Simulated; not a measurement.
According to DFT-LDA with PAW potentials, Cu in the fcc (Cu type) structure (Fm-3m) relaxes to a = 3.518 Å. Cu has 12 nearest neighbours from 2.49 Å (cuboctahedral).

Electronic character: metallic (no gap).

Measured, for comparison: a (Å) 3.595 [static lattice; 0 K; as given in Gábor I. Csonka, John P. Perdew, Adrienn Ruzsinszky et al., Physical Review B (2009), arXiv:0903.4037] against 3.518. The calculation is for a static lattice.

The cell was relaxed with LDA under the symmetry of its start. No spin polarisation was allowed.

Potentials: the earlier of the program's two PAW sets. The files were generated under PBE; for other functionals the program regenerates the frozen cores, and for LDA and PBEsol the local potential too.
